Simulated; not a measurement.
According to the unnamed program at the PBEsol level (PAW), RuS2 in the cubic phase (Pa-3; Ru on 4a, S on 8c) relaxes to a = 5.580 Å. Ru has 6 nearest neighbours from 2.33 Å (octahedral); S has 4 nearest neighbours from 2.20 Å (tetrahedral). Its formation energy from the elements is -0.71 eV/atom, with no fitted shifts.

It is gapped at this level: 0.48 eV (indirect). The valence maximum lies on the Γ–X line, 89 % of the way from Γ and the conduction minimum at Γ. HSE06 on the same cell gives 1.51 eV. Gap from PBEsol with spin–orbit coupling: 0.47 eV. Electrons at the band edge weigh 0.34 mₑ (isotropic). The hole mass is 0.55, 0.89, 2.5 mₑ (principal values).

An equation-of-state fit gives a bulk modulus of 197 GPa. The relaxed-ion elastic constants in GPa are C11 = 449, C12 = 72.0, C44 = 105. The elastic constants imply a Debye temperature near 620 K. Perturbation theory gives ε∞ = 16.6. Born charges are Ru -4.50, S +2.25 e.

Measured, for comparison: ΔH_f (eV/atom) -0.71 [room temperature; 298 K; as given in Amanda Wang, Ryan Kingsbury, Matthew McDermott et al., Scientific Reports (2021), doi:10.1038/s41598-021-94550-5] against -0.71. The calculation is for a static lattice.

Symmetry was held in the PBEsol relaxation. No spin polarisation was allowed. The references are the lowest solids computed at this level, not always the standard phases. Spin–orbit coupling is left out wherever it is not named.

Potentials: the later of the program's two PAW sets.
